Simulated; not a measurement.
Results of PBE (PAW) for chalcopyrite CdSnP2.

Run with plane-wave cutoff 520 eV, 8×8×8 k mesh, Fermi–Dirac smearing 0.01 eV, scalar-relativistic PAW data made under PBE.

Response to compression and expansion (c/a hardly changes):

Shape and atoms are relaxed at each volume.

| V (Å³/atom) | P (GPa) | direct gap at Γ (eV) |
|---|---|---|
| 25.139 | 2.57 | 0.433 |
| 25.663 | 1.21 | 0.340 |
| 26.187 | 0.00 | 0.250 |
| 26.711 | -1.08 | 0.163 |
| 27.234 | -2.04 | 0.079 |

A straight line through the gaps at Γ against ln V gives a volume deformation potential dE_g(Γ)/d ln V of -4.4 eV: the gap at Γ widens under compression.

Measured, for comparison: band gap 1.17 eV (temperature not stated, no zero-point or thermal correction, direct or pseudo-direct at Γ; as tabulated in Ghosh et al. (2024), arXiv:2401.16805).

Note: the relaxation could not lower the start's symmetry, so the cell can be a saddle point above a distorted one.

Spin–orbit coupling is not included; it would narrow these gaps slightly by splitting the top of the valence band.
